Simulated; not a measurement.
Zinc-blende CuCl, treated with r²SCAN0 (plane waves, PAW).

Numerical settings: plane-wave cutoff 520 eV, 8×8×8 k mesh, Fermi–Dirac smearing 0.01 eV, no spin polarisation, scalar-relativistic PAW data made under PBE.

Cell (measured lattice):

```cif
data_ClCu
_chemical_formula_sum 'Cu1 Cl1'
_space_group_name_H-M_alt 'P 1'
_space_group_IT_number 1
_cell_length_a 3.82828
_cell_length_b 3.82828
_cell_length_c 3.82828
_cell_angle_alpha 60.000
_cell_angle_beta 60.000
_cell_angle_gamma 60.000
loop_
_space_group_symop_operation_xyz
  'x, y, z'
loop_
_atom_site_label
_atom_site_type_symbol
_atom_site_fract_x
_atom_site_fract_y
_atom_site_fract_z
_atom_site_occupancy
Cu1 Cu 0.00000 0.00000 0.00000 1
Cl1 Cl 0.25000 0.25000 0.25000 1
```

Problem. Predict the band gap.

Solution. 
* **band gap**: 3.34 eV (on the SCF k mesh) (direct)

Measured, for comparison: band gap 3.39 eV (2 K, zero-point motion not removed; as tabulated in arXiv:1206.3780).

Note: cell and atoms aren't relaxed at this level (pressure -0.3 GPa).

The computed numbers hold no vibrational or temperature effects.

It cost about 4 core-minutes (a rough figure) of CPU time.

The program is a quantum-chemistry and plane-wave code.
